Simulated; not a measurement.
Tl:
```
Tl
1.0
    3.61752     0.00000     0.00000
   -1.80876     3.13286     0.00000
    0.00000     0.00000     5.55828
Tl
2
Direct
  0.33333   0.66667   0.75000
  0.66667   0.33333   0.25000
```

Relaxed with PBE. Special points in fractions of this cell's reciprocal vectors: Γ (0.000, 0.000, 0.000); M (0.500, 0.000, 0.000); K (0.333, 0.333, 0.000); A (0.000, 0.000, 0.500); L (0.500, 0.000, 0.500); H (0.333, 0.333, 0.500).

**Question.** List the band energies nearest the Fermi level at these points for DFT-PBE with PAW potentials.

**Answer.** In eV from the Fermi level; about four levels below and three above (degenerate sets whole), none deeper than 8.9 eV; points with the same levels are listed once.

```
k                    below                          above
-  -----------------------  -----------------------------
Γ              -4.85 -2.39            6.86 6.86 8.85 8.85
M        -5.90 -4.74 -0.66                 0.75 1.31 3.34
K        -4.83 -4.83 -1.25                 1.70 1.70 2.84
A              -8.11 -8.11  3.50 3.50 7.83 7.83 7.83 7.83
L  -4.91 -4.91 -2.02 -2.02            4.95 4.95 5.83 5.83
H  -4.39 -4.39 -0.90 -0.90            0.24 0.24 7.43 7.43
```

Space group P6_3/mmc (hcp (Mg type)). The cell was relaxed with PBE under the symmetry of its start. The volume lies 13 % above the measured one (static lattice; 0 K; as given in K. Lejaeghere, V. Van Speybroeck, G. Van Oost et al., Critical reviews in solid state and materials sciences (2013), arXiv:1204.2733). Scalar-relativistic: spin–orbit coupling is off unless named, which matters more the heavier the elements.

Potentials: the earlier of the program's two PAW sets.
